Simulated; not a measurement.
The molecule BeH, multiplicity 2 (the spin of the measured ground state).

Seven points along R, fitted to fifth degree in 1/R; most abundant isotopes. Runs in def2 and cc sets follow the lowest solution found near the PBE0 minimum.

Correlated levels freeze the inner cores; with def2 sets outer-core shells near the valence are correlated too. CBS: X⁻³ extrapolation of the correlation energy, Hartree–Fock from the larger set.

The values were computed with Gaussian orbitals.

Quantity: ω_e, from seven points a level.

Costs are ratios of core time to PBE/def2-TZVPP (roughly 2.8 s), for whole runs (searches for the state included, and forces where a run took them) on one shared machine, so rough; each error counts from the measured 2061.2 cm⁻¹ [Irikura, J. Phys. Chem. Ref. Data 36, 389 (2007)].

A star marks coupled-cluster runs past 200 virtual orbitals, where the program's memory plan changes under this machine's limit, so their costs aren't comparable with smaller runs.

```tsv
level	basis functions	cost
B3LYP/def2-TZVPP	33	×0.9
PBE/def2-TZVPP	33	×1
B2PLYP/def2-TZVPP	33	×1
r2SCAN/def2-TZVPP	33	×2
CCSD(T)/def2-TZVPP	33	×2
wB97M-V/def2-TZVPP	33	×3
wB97X-V/def2-TZVPP	33	×3
CCSD(T)/aug-cc-pVTZ	69	×4
CCSD(T)/def2-QZVPP	66	×6
CCSD(T)/aug-cc-pVQZ	126	×20
CCSD(T)/aug-cc-pV5Z	207	×200*
CCSD(T)/CBS(aug-cc-pVQZ, aug-cc-pV5Z)	-	×200*
```

### Question
Which is the cheapest listed level whose error stays within 21 cm⁻¹?

### Answer
B2PLYP/def2-TZVPP (0 cm⁻¹, cost ×1).

### Question
With a budget of 30 times the cost of PBE/def2-TZVPP, which level comes closest?

### Answer
B2PLYP/def2-TZVPP, at 0 cm⁻¹; next is CCSD(T)/def2-QZVPP at 2 cm⁻¹.

### Question
What does the step from CCSD(T)/aug-cc-pVTZ to CCSD(T)/aug-cc-pVQZ cost and buy?

### Answer
69 to 126 functions, cost ×4 (rough); the error goes from -24 to -10 cm⁻¹.

Each error (cm⁻¹): B3LYP/def2-TZVPP -24; PBE/def2-TZVPP -87; B2PLYP/def2-TZVPP 0; r2SCAN/def2-TZVPP -52; CCSD(T)/def2-TZVPP -34; wB97M-V/def2-TZVPP -18; wB97X-V/def2-TZVPP -16; CCSD(T)/aug-cc-pVTZ -24; CCSD(T)/def2-QZVPP 2; CCSD(T)/aug-cc-pVQZ -10; CCSD(T)/aug-cc-pV5Z -8; CCSD(T)/CBS(aug-cc-pVQZ, aug-cc-pV5Z) -7.
